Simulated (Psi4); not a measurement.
**C2H4O (oxirane) at SVWN5/def2-SVPD**

Aim: the vertical electron affinity of C2H4O (oxirane) at SVWN5/def2-SVPD, from 2 runs. 

The calculation is run with Psi4 1.11.

2 further runs of the same task are left out: 2 set aside as unsound or not needed.

**What was measured.**

NIST CCCBDB quotes, for the gas: dipole moment 1.89 D.

How close the calculation comes is told below.

**1. The system as given**

C2H4O has 7 atoms, charge 0, and is taken as a singlet. As SMILES, `C1CO1`. Geometry: relaxed at PBE0-D4/def2-TZVP.

Bond lengths: C1–C2 1.458 Å, C1–O3 1.416 Å, C2–O3 1.416 Å, C1–H4 1.087 Å, C1–H5 1.087 Å, C2–H6 1.087 Å, C2–H7 1.087 Å. Some angles: C1–C2–O3 59.0°, C2–C1–O3 59.0°, C1–O3–C2 62.0°, C1–C2–H6 119.5°, C1–C2–H7 119.5°, O3–C2–H6 115.3°, O3–C2–H7 115.3°, C2–C1–H4 119.5°, C2–C1–H5 119.5°, O3–C1–H4 115.3°.

**2. The energy at SVWN5/def2-SVPD**

Input file job.in:

```
memory 1.6 GB

molecule m {
  0 1
  C     -1.14233944    -0.51570626    -0.57390982
  C      1.22832198     0.31029303     0.56124866
  O     -0.64231791     2.07983257    -0.16308336
  H     -1.17011842    -1.10492287    -2.54149267
  H     -2.60479849    -1.32866644     0.61775147
  H      1.50611172     0.10355699     2.58609020
  H      2.94079180     0.32730056    -0.57315393
  units bohr
  symmetry c1
}

set globals {
  basis def2-SVPD
  puream true
  e_convergence 1e-09
  d_convergence 1e-08
  scf_type pk
  dft_radial_points 99
  dft_spherical_points 590
}

E, wfn = energy("scf", dft_functional={"name": "SVWN5", "x_functionals": {"LDA_X": {}}, "c_functionals": {"LDA_C_VWN": {}}}, return_wfn=True)
oeprop(wfn, "DIPOLE", "MAYER_INDICES", "MULLIKEN_CHARGES", title="SCF")
```

Run with:

```sh
$ psi4 -i job.in -o job.out -n 1
```

job.out:

```text
[...]
  Running in c1 symmetry.
[...]
  Nuclear repulsion =   75.707398170660454
[...]
  Multiplicity = 1
[...]
  Nalpha       = 12
  Nbeta        = 12
[...]
    Number of basis functions: 95
[...]
   @RKS iter   1:  -152.13956035479015    7.66060e-02   7.53030e-03 ADIIS/DIIS
[...]
   @RKS iter  11:  -152.41311804661308   -1.25056e-12   2.84405e-09 DIIS
[...]
    Orbital Energies [Eh]
    ---------------------
    Doubly Occupied:
       1A    -18.635423     2A     -9.842426     3A     -9.842391
       4A     -0.995615     5A     -0.600645     6A     -0.571679
       7A     -0.472018     8A     -0.445154     9A     -0.372647
      10A     -0.342527    11A     -0.290720    12A     -0.236005
[...]
  @RKS Final Energy:  -152.41311804661308
   => Energetics <=
    Nuclear Repulsion Energy =             75.7073981706604542
    One-Electron Energy =                -357.5738791625899466
    Two-Electron Energy =                 149.0176778642891406
    DFT Exchange-Correlation Energy =     -19.5643149189727197
    Empirical Dispersion Energy =           0.0000000000000000
    VV10 Nonlocal Energy =                  0.0000000000000000
    Total Energy =                       -152.4131180466130786
[...]
 Multipole Moments:
 ------------------------------------------------------------------------------------
     Multipole            Electronic (a.u.)      Nuclear  (a.u.)        Total (a.u.)
 ------------------------------------------------------------------------------------
 L = 1.  Multiply by 2.5417464519 to convert [e a0] to [Debye]
 Dipole X            :         -0.5017959            0.7182576            0.2164618
 Dipole Y            :          1.5978326           -2.2872290           -0.6893964
 Dipole Z            :         -0.1148512            0.1643550            0.0495037
 Magnitude           :                                                    0.7242746
[...]
  Mulliken Charges: (a.u.)
   Center  Symbol    Alpha    Beta     Spin     Total
       1     C     2.72465  2.72465  0.00000  0.55070
       2     C     2.72473  2.72473  0.00000  0.55054
       3     O     4.26768  4.26768  0.00000 -0.53537
       4     H     0.57083  0.57083  0.00000 -0.14166
       5     H     0.57070  0.57070  0.00000 -0.14140
       6     H     0.57071  0.57071  0.00000 -0.14141
       7     H     0.57070  0.57070  0.00000 -0.14140
   Total alpha = 12.00000, Total beta = 12.00000, Total charge =  0.00000
  Mayer Bond Indices:
[...]
```

Wall time 20 s (1 thread of Intel Xeon Platinum 8259CL at 2.50GHz (Skylake/Cascade Lake), shared host); peak memory 0.65 GiB.

**3. The doublet anion, same level**

Input file c2h4o.in:

```
memory 1600 mb

molecule molecule1 {
  -1 2
  C     -0.604500    -0.272900    -0.303700
  C      0.650000     0.164200     0.297000
  O     -0.339900     1.100600    -0.086300
  H     -0.619200    -0.584700    -1.344900
  H     -1.378400    -0.703100     0.326900
  H      0.797000     0.054800     1.368500
  H      1.556200     0.173200    -0.303300
  units angstrom
  symmetry c1
  no_reorient
  no_com
}

set basis def2-SVPD
set reference uks
set puream true
set e_convergence 1e-09
set d_convergence 1e-08
set scf_type pk
set dft_radial_points 99
set dft_spherical_points 590
set maxiter 100

result, w = energy('scf', dft_functional={"name": "SVWN5", "x_functionals": {"LDA_X": {}}, "c_functionals": {"LDA_C_VWN": {}}}, return_wfn=True)
oeprop(w, 'QUADRUPOLE', 'MULLIKEN_CHARGES', 'MAYER_INDICES')
```

Run with:

```sh
$ psi4 c2h4o.in c2h4o.out -n 1
```

c2h4o.out, cut to the lines that bear on the results:

```text
[...]
  Running in c1 symmetry.
[...]
  Nuclear repulsion =   75.707398097894199
[...]
  Multiplicity = 2
[...]
  Nalpha       = 13
  Nbeta        = 12
[...]
    Number of basis functions: 95
[...]
   @UKS iter   1:  -151.65110388606337    5.65062e-01   1.08056e-02 ADIIS/DIIS
[...]
   @UKS iter  14:  -152.34531781788240   -4.32010e-12   8.25875e-09 DIIS
[...]
   @S^2 Observed:                7.503442770E-01
[...]
  @UKS Final Energy:  -152.34531781788240
   => Energetics <=
    Nuclear Repulsion Energy =             75.7073980978941989
    One-Electron Energy =                -361.7776786715955950
    Two-Electron Energy =                 153.4206994516560485
    DFT Exchange-Correlation Energy =     -19.6957366958370663
    Empirical Dispersion Energy =           0.0000000000000000
    VV10 Nonlocal Energy =                  0.0000000000000000
    Total Energy =                       -152.3453178178824032
[...]
 Multipole Moments:
 ------------------------------------------------------------------------------------
     Multipole            Electronic (a.u.)      Nuclear  (a.u.)        Total (a.u.)
 ------------------------------------------------------------------------------------
 L = 1.  Multiply by 2.5417464519 to convert [e a0] to [Debye]
 Dipole X            :          3.8670269           -3.9506614           -0.0836346
 Dipole Y            :        -13.1711694           13.4034495            0.2322800
 Dipole Z            :          1.2883898           -1.2914388           -0.0030490
 Magnitude           :                                                    0.2468968
 L = 2.  Multiply by 1.3450342976 to convert [e a0^2] to [Debye ang]
 Quadrupole XX       :        -64.9315280           39.2536453          -25.6778826
 Quadrupole XY       :         -0.9812890            1.0064886            0.0251996
[...]
  Mulliken Charges: (a.u.)
   Center  Symbol    Alpha    Beta     Spin     Total
       1     C     4.38807  2.74825  1.63981 -1.13632
       2     C     4.38796  2.74834  1.63962 -1.13630
       3     O     3.71823  4.28944 -0.57121 -0.00766
       4     H     0.12643  0.55360 -0.42717  0.31997
       5     H     0.12643  0.55346 -0.42703  0.32012
       6     H     0.12638  0.55346 -0.42708  0.32016
       7     H     0.12651  0.55346 -0.42695  0.32003
   Total alpha = 13.00000, Total beta = 12.00000, Total charge = -1.00000
  Mayer Bond Indices:
[...]
```

Run time: 37 s. Hardware: 1 thread of Intel Xeon Platinum 8259CL at 2.50GHz (Skylake/Cascade Lake), shared host; peak memory 0.65 GiB.

**4. Outcome**

Level: SVWN5/def2-SVPD.

| quantity | value |
| --- | --- |
| singlet C2H4O: total energy | -152.41312 Eh |
| singlet C2H4O: dipole moment | 1.84 D |
| singlet C2H4O: HOMO energy | -6.42 eV |
| singlet C2H4O: LUMO energy | 0.31 eV |
| singlet C2H4O: HOMO–LUMO gap | 6.73 eV |
| doublet anion: total energy | -152.34532 Eh |
| doublet anion: HOMO energy (highest over α and β) | 3.59 eV |
| doublet anion: LUMO energy (lowest over α and β) | 4.08 eV |
| doublet anion: ⟨S²⟩ | 0.750 |
| vertical electron affinity (to the doublet anion) | -1.845 eV |

The anion lies 1.84 eV (178 kJ/mol) above the neutral: the electron isn't bound at this level, and such a value depends on the basis. At SVWN5/def2-SVPD: The measured dipole moment is 1.89 D (NIST CCCBDB); the computed value is 0.05 D (2.6 %) too low. Mulliken charges (doublet anion) run from -1.14 on C1 to +0.32 on H6; in a basis this large or diffuse they mean little. 
